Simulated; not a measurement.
In plane-wave PAW r²SCAN, WSe2 in the hexagonal phase (P6_3/mmc; W on 2c, Se on 4f) relaxes to a = 3.315 Å, c = 13.722 Å. W has 6 nearest neighbours from 2.53 Å (trigonal prismatic); Se has 3 nearest neighbours from 2.53 Å (trigonal pyramidal). Against the elements it lies at -0.61 eV/atom, with no fitted shifts.

It is gapped at this level: 1.33 eV (indirect). The valence maximum lies at Γ and the conduction minimum on the K–Γ line, 46 % of the way from K (6 equivalent valleys).

Measured, for comparison: gap (eV) 1.20 [bulk 2H; room temperature; as given in Carlos M. O. Bastos, Rafael Besse, Juarez L. F. Da Silva et al., Physical Review Materials (2019), arXiv:1903.08112] against 1.33 (no spin–orbit coupling); a (Å) 3.282 [room temperature; 300 K; as given in arXiv:1605.07067] against 3.315; c (Å) 12.960 [room temperature; 300 K; as given in arXiv:1605.07067] against 13.722. The calculation is for a static lattice.

Symmetry was held in the r²SCAN relaxation. No spin polarisation was allowed. A crystal of weakly bound layers computed without a dispersion correction: the cell and the soft elastic constants depend strongly on that. The references are the lowest solids computed at this level, not always the standard phases. Spin–orbit coupling is left out wherever it is not named.

Potentials: the later of the program's two PAW sets.
